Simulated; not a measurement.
Chalcopyrite ZnGeP₂

Method: r²SCAN0 (PAW).

Numerical settings: plane-wave cutoff 520 eV, 6×6×6 k mesh, Fermi–Dirac smearing 0.01 eV, scalar-relativistic PAW data made under PBE.

Cell: measured lattice: a = 5.460 Å, b = 5.460 Å, c = 10.710 Å, α = 90.00°, β = 90.00°, γ = 90.00°.

```json
{
  "band_gap": "2.62 eV (indirect)",
  "smallest_direct_gap_on_the_k_points_sampled": "2.76 eV"
}
```

Measured, for comparison: band gap 2.05 eV (temperature not stated, not corrected to a static lattice, pseudodirect, our sources range from 1.80 to 2.20; as tabulated in Rashkeev et al. (1999), arXiv:cond-mat/9809378).

Note: cell and atoms aren't relaxed at this level (largest force component 0.40 eV/Å, pressure -1.0 GPa).

Spin–orbit coupling is not included.

Computed values are for the static lattice.
